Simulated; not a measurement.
## WC: computed property card

WC:
```xyz
2
Lattice="2.8840 0.0000 0.0000 -1.4420 2.4976 0.0000 0.0000 0.0000 2.8122" Properties=species:S:1:pos:R:3 pbc="T T T"
W      0.0000     0.0000     0.0000
C      1.4420     0.8325     1.4061
```

Space group P-6m2 (No. 187); conventional cell a = b = 2.884 Å, c = 2.812 Å, α = β = 90.00°, γ = 120.00°.

Method: plane-wave PAW LDA. Geometry: relaxed at this level of theory. Other levels are named where they apply.

Cell and energy:

* **Volume per atom**: 10.13 Å³
* **Density**: 16.06 g/cm³
* **Formation energy from the elements (no fitted shifts)**: -0.25 eV/atom

Electronic structure:

- Electronic character = metallic (no gap)
- Density of states at the Fermi level = 0.15 states/eV per atom (mean over ±0.08 eV)

Mechanics:

Bulk modulus (Birch–Murnaghan fit): 421 GPa
Pressure derivative B′: 4.3
Elastic constants (relaxed ions, GPa): C11 = 759, C12 = 256, C13 = 196, C33 = 1020, C44 = 330
Mechanical stability: stable (all eigenvalues of C positive)
Hill bulk and shear moduli: 424 and 304 GPa
Young's modulus: 736 GPa
Poisson's ratio: 0.21
Debye temperature from the elastic constants: 662 K

Phonons:

Highest zone-centre frequency: 630 cm⁻¹
Zone-centre stability: no imaginary mode at Γ

Measured values beside these (the calculation is for a static lattice, so differences also hold thermal and zero-point effects unless the basis says static lattice):

| quantity | measured | LDA | basis and source |
|---|---|---|---|
| ΔH_f (eV/atom) | -0.21 | -0.25 | room temperature; 298 K; as given in Amanda Wang, Ryan Kingsbury, Matthew McDermott et al., Scientific Reports (2021), doi:10.1038/s41598-021-94550-5 |

The cell was relaxed with LDA under the symmetry of its start. No spin polarisation was allowed. As this level gives no gap, shear constants depend on the k-mesh and smearing (Fermi–Dirac, 0.1 eV here). As this level gives no gap, phonon frequencies hold no LO–TO term and depend on the k-mesh and smearing (Fermi–Dirac, 0.1 eV here). The references are the lowest solids computed at this level, not always the standard phases. Scalar-relativistic: spin–orbit coupling is off unless named, which matters more the heavier the elements.

Potentials: the earlier of the program's two PAW sets. The files were generated under PBE; for other functionals the program regenerates the frozen cores, and for LDA and PBEsol the local potential too.
